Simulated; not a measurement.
**BSiNH+ (triplet): correlated methods under varied settings**

Aim: run BSiNH+ (triplet) at one geometry under a spread of methods and options, and see what each costs and gives.

Computed with an electronic-structure code, Gaussian basis. Level: the settings change from run to run.

22 further runs of the same task are left out: 10 that didn't finish, 12 set aside as unsound or not needed.

## Step 1: The geometry

The geometry is a PBE0/def2-TZVP stationary point (not a proven minimum) of the parent state, kept for this charge and spin.

4 atoms, charge 1, spin multiplicity 3.

Atoms are counted from 1 here; the program's logs count them from 0.

Bond lengths: B1–N2 1.259 Å, N2–Si3 1.712 Å, Si3–H4 1.534 Å. Angles: B1–N2–Si3 171.7°, N2–Si3–H4 96.4°.

## Step 2: HF/cc-pVDZ

in.yaml

```yaml
crystal:
  periodic: [false, false, false]
  atoms:
    - {symbol: B, position_ang: [0.000000, 0.016116, 1.931055]}
    - {symbol: N, position_ang: [0.000000, 0.074561, 0.673291]}
    - {symbol: Si, position_ang: [0.000000, -0.093854, -1.030677]}
    - {symbol: H, position_ang: [0.000000, 1.406192, -1.349441]}
basis:
  gaussian: {orbitals: cc-pVDZ}
total_charge: 1
magnetization: {spin_polarized: false, initial_magnetization: 2}
hamiltonian: {xc: hf}
scf: {lower_state_search: off}
output: {orbitals: {seedname: orbitals}}
```

Command:

```sh
dft run in.yaml --threads 1 --pin off --events-out ev --progress --plain --max-ram 2393MiB
```

Log:

```text
Functional definition: HF
  name "HF"
  cite "Fock, Z. Phys. 61, 126 (1930) doi:10.1007/BF01340294"
  parent pbe
  exchange = exact_x
  correlation = 0
these checks for a lower state are left out or cut short: stability, starts, cluster_reference, orbital_swaps, neighbouring_geometries, increment
497 factors; integrals over basis functions are off by at most 1.2e-3 eV
mean field evaluation 1: about -10011.8477 eV, gradient 6.1e1 eV
mean field evaluation 2: about -10011.9255 eV, gradient 6.1e1 eV
mean field evaluation 4: about -10020.9746 eV, gradient 1.0e1 eV
mean field evaluation 8: about -10021.4639 eV, gradient 1.3e0 eV
mean field evaluation 16: about -10021.4951 eV, gradient 1.3e-6 eV
mean field -10021.49507177 eV, -368.2831510740 hartree, gradient 1.4e-6 eV, S^2 2.000000; 0 other end points of the search recorded, 0 dependent functions left out
reference -10021.49507177 eV, -368.2831510740 hartree; 14, 12 occupied and 37, 39 virtual orbitals, 497 factors
Total energy: -10021.49507177 eV, -368.2831510740 hartree
Checks for a lower state left out: stability, starts, cluster_reference, orbital_swaps, neighbouring_geometries, increment
```

Run time: 0.33 s. Hardware: 1 thread of Arm Neoverse V1, shared host.

## Step 3: BCCD on UHF/cc-pVDZ

in.yaml

```yaml
crystal:
  periodic: [false, false, false]
  atoms:
    - {symbol: B, position_ang: [0.000000, 0.016116, 1.931055]}
    - {symbol: N, position_ang: [0.000000, 0.074561, 0.673291]}
    - {symbol: Si, position_ang: [0.000000, -0.093854, -1.030677]}
    - {symbol: H, position_ang: [0.000000, 1.406192, -1.349441]}
basis:
  gaussian: {orbitals: cc-pVDZ, fitting: {mean_field: def2-universal-jkfit}}
total_charge: 1
magnetization: {spin_polarized: true, initial_magnetization: 2}
correlation: {method: bccd, electrons: valence}
accuracy: high
```

Same command.

Log, shortened:

```text
Functional definition: HF
  name "HF"
  cite "Fock, Z. Phys. 61, 126 (1930) doi:10.1007/BF01340294"
  parent pbe
[...]
298 factors; integrals over basis functions are off by at most 3.9e-1 eV
[...]
mean field -10021.68634898 eV, -368.2901803820 hartree, gradient 2.2e-8 eV, S^2 2.048745; 13 other end points of the search recorded, 0 dependent functions left out
determinant -10021.68634898 eV, -368.2901803820 hartree, with singles and doubles -10029.37390319 eV, -368.5726927885 hartree
determinant -10019.13878039 eV, -368.1965589630 hartree, with singles and doubles -10026.41438328 eV, -368.4639324378 hartree
determinant -10019.07831512 eV, -368.1943369055 hartree, with singles and doubles -10026.34300454 eV, -368.4613093174 hartree
determinant -10018.42357861 eV, -368.1702757823 hartree, with singles and doubles -10025.11096232 eV, -368.4160326010 hartree
determinant -10018.33850717 eV, -368.1671494648 hartree, with singles and doubles -10024.96150381 eV, -368.4105401019 hartree
determinant -10018.30043104 eV, -368.1657501928 hartree, with singles and doubles -10026.24585049 eV, -368.4577389718 hartree
determinant -10017.73584580 eV, -368.1450020679 hartree, with singles and doubles -10024.70279152 eV, -368.4010326009 hartree
7 core orbitals not correlated: weight in the atoms' cores, before any rotation towards them, 1.000 or more for the frozen orbitals, at most 0.000 for the correlated occupied ones
reference -10021.68634898 eV, -368.2901803820 hartree; 7, 5 occupied and 37, 39 virtual orbitals, 298 factors
second order -7.12043526 eV of doubles, -0.00000000 eV of singles
cycle   1  -7.65569640 eV  change    3.2e-2 eV  update   1.5e-2
[...]
cycle  25  -7.66180359 eV  change  -2.2e-10 eV  update   1.4e-9
Total energy: -10029.34815257 eV, -368.5717464705 hartree
```

Run time: 10 s. Hardware: 1 thread of Arm Neoverse V1, shared host.

From the report: ⟨S²⟩ of the determinant 2.049 (pure triplet: 2.00); correlation -7.6618 eV; largest double amplitude 0.05.

## Step 4: BCCD(T) on ROHF/cc-pVDZ

in.yaml

```yaml
crystal:
  periodic: [false, false, false]
  atoms:
    - {symbol: B, position_ang: [0.000000, 0.016116, 1.931055]}
    - {symbol: N, position_ang: [0.000000, 0.074561, 0.673291]}
    - {symbol: Si, position_ang: [0.000000, -0.093854, -1.030677]}
    - {symbol: H, position_ang: [0.000000, 1.406192, -1.349441]}
basis:
  gaussian: {orbitals: cc-pVDZ}
total_charge: 1
magnetization: {spin_polarized: false, initial_magnetization: 2}
correlation: {method: bccd_t, electrons: valence, diis_vectors: 1}
```

Same command.

Log, shortened:

```text
Functional definition: HF
  name "HF"
  cite "Fock, Z. Phys. 61, 126 (1930) doi:10.1007/BF01340294"
  parent pbe
[...]
497 factors; integrals over basis functions are off by at most 1.2e-3 eV
[...]
mean field -10021.49507177 eV, -368.2831510740 hartree, gradient 1.4e-6 eV, S^2 2.000000; 5 other end points of the search recorded, 0 dependent functions left out
[...]
determinant -10021.49507177 eV, -368.2831510740 hartree, with singles and doubles -10029.36891458 eV, -368.5725094604 hartree
determinant -10019.04100520 eV, -368.1929657911 hartree, with singles and doubles -10026.41503614 eV, -368.4639564300 hartree
7 core orbitals not correlated: weight in the atoms' cores, before any rotation towards them, 1.000 or more for the frozen orbitals, at most 0.000 for the correlated occupied ones
reference -10021.49507177 eV, -368.2831510740 hartree; 7, 5 occupied and 37, 39 virtual orbitals, 497 factors
second order -7.20573383 eV of doubles, -0.07785504 eV of singles
cycle   1  -7.84739302 eV  change    2.6e-2 eV  update   2.1e-2
[...]
cycle  21  -7.85346117 eV  change   -3.0e-7 eV  update   1.1e-5
perturbative correction -0.38259237 eV, -0.0140600102 hartree
Total energy: -10029.73112531 eV, -368.5858204591 hartree
```

It took 6.5 s on 1 thread of Arm Neoverse V1, shared host.

From the report: correlation -8.2361 eV; largest double amplitude 0.05.

(Continued in part 2 of 2.)
